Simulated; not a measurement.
fcc Ca, treated with r²SCAN (plane waves, PAW).

Settings: plane-wave cutoff 600 eV, 20×20×20 k mesh, Fermi–Dirac smearing 0.051 eV (set by the program), scalar-relativistic PAW data made under PBE.

The cell has the measured lattice: a = 5.588 Å, b = 5.588 Å, c = 5.588 Å, α = 90.00°, β = 90.00°, γ = 90.00°.

Q: Predict the Voigt–Reuss–Hill bulk modulus, Voigt–Reuss–Hill shear modulus (Hill average), elastic constant C44, elastic constant C11 and elastic constant C12.

A: 
Voigt–Reuss–Hill bulk modulus: 17.3 GPa
Voigt–Reuss–Hill shear modulus (Hill average): 9.36 GPa
elastic constant C44: 17.1 GPa
elastic constant C11: 22.2 GPa
elastic constant C12: 14.8 GPa

Measured, for comparison: elastic constant C44 16 GPa (temperature not stated, no zero-point or thermal correction; as tabulated in Jones et al. (2010), arXiv:1012.0803). Computed (rounded) less measured: elastic constant C44 +7 %.

Note: the cell isn't this level's own, so it is under some stress, which shifts stiffness and frequencies.

Elastic constants are with the ions relaxed.

Static lattice: no zero-point or thermal effects.

Cost on a shared machine: about 5 core-minutes (a rough figure).
